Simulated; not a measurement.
**N4O2: geometry and frequencies at several levels**

Aim: geometry and frequencies at several levels, for N4O2, with the cost of each level.

Method: the levels named in each step.

## (1) Starting point

Bond lengths: N1–N2 1.146 Å, N2–O3 1.187 Å, N4–N5 1.145 Å, N5–O6 1.188 Å. Angles: N1–N2–O3 179.8°, N4–N5–O6 180.0°.

Coordinates:

```xyz
6

N     0.6053   -0.4888    0.7838
N     1.4249    0.0555    1.3713
O     2.2742    0.6162    1.9815
N    -1.9381   -1.1910   -1.4267
N    -1.4932   -0.1358   -1.4067
O    -1.0320    0.9587   -1.3864
```

## (2) Relaxation, r2SCAN-D4/def2-TZVPP

input.yaml

```yaml
crystal:
  periodic: [false, false, false]
  atoms:
    - { symbol: "N", position_ang: [0.60528186, -0.48875812, 0.78378333] }
    - { symbol: "N", position_ang: [1.4248704, 0.05554736, 1.37126379] }
    - { symbol: O, position_ang: [2.27421518, 0.61616234, 1.98146641] }
    - { symbol: "N", position_ang: [-1.93813498, -1.19095789, -1.42667331] }
    - { symbol: "N", position_ang: [-1.49319707, -0.13580603, -1.40672978] }
    - { symbol: O, position_ang: [-1.0320454, 0.95869233, -1.38636044] }
basis:
  gaussian: { orbitals: def2-TZVPP }
hamiltonian:
  xc: r2scan
  dispersion: d4
relax:
  f_tol: 0.002
  max_steps: 150
```

Run with:

```bash
$ dft run input.yaml --threads 4 --pin off --max-ram 10240MiB --backend cpu --events-out ev --progress --plain --runs-dir out
```

After this run come: Frequencies, r2SCAN-D4/def2-TZVPP; Relaxation, B3LYP-D4/def2-TZVPP; Frequencies, B3LYP-D4/def2-TZVPP.

What does the calculation give? Wanted: N1–N2 at B3LYP-D4/def2-TZVPP; N2–O3 at B3LYP-D4/def2-TZVPP; N4–N5 at B3LYP-D4/def2-TZVPP; frequencies at B3LYP-D4/def2-TZVPP.

**Answer**, as computed:

| quantity | value |
| --- | --- |
| N1–N2 at B3LYP-D4/def2-TZVPP | 1.121 Å |
| N2–O3 at B3LYP-D4/def2-TZVPP | 1.181 Å |
| N4–N5 at B3LYP-D4/def2-TZVPP | 1.120 Å |
| frequencies at B3LYP-D4/def2-TZVPP | 20 to 2349 cm⁻¹ |

**Reading.** The N–N distance spreads over 0.006 Å, from B3LYP-D4/def2-TZVPP (shortest) to r2SCAN-D4/def2-TZVPP. The geometry at B3LYP-D4/def2-TZVPP gives a rotational constant A of 0.31361 cm⁻¹ for the commonest isotopes; measured is 0.309171 cm⁻¹ (quoted in “Intermolecular vibrational states far above the van der Waals minimum: combination bands of the polar N2O dimer”, 2021, arxiv:2102.01833), a miss of +1.4 %. Ground-state constants hold zero-point motion. The misses by level: r2SCAN-D4/def2-TZVPP -0.9 % (7.9 min); B3LYP-D4/def2-TZVPP +1.4 % (6.7 min). No mode is imaginary, so the geometry is a minimum.

**Sources of the measured values.**

“Intermolecular vibrational states far above the van der Waals minimum: combination bands of the polar N2O dimer”, 2021, arxiv:2102.01833 quotes, for the gas of N4O2: rotational constant 0.309171 cm⁻¹.

Wall-clock times with 6 atoms in the input: B3LYP-D4/def2-TZVPP vibrational analysis, 72 s; r2SCAN-D4/def2-TZVPP vibrational analysis, 1.8 min; B3LYP-D4/def2-TZVPP relaxation, 2 min; r2SCAN-D4/def2-TZVPP relaxation, 2.4 min. They ran on 4 threads of AMD EPYC (Zen 3). Each time covers all that its run computed. The hosts were shared, so the times are rough. The program was a development build.
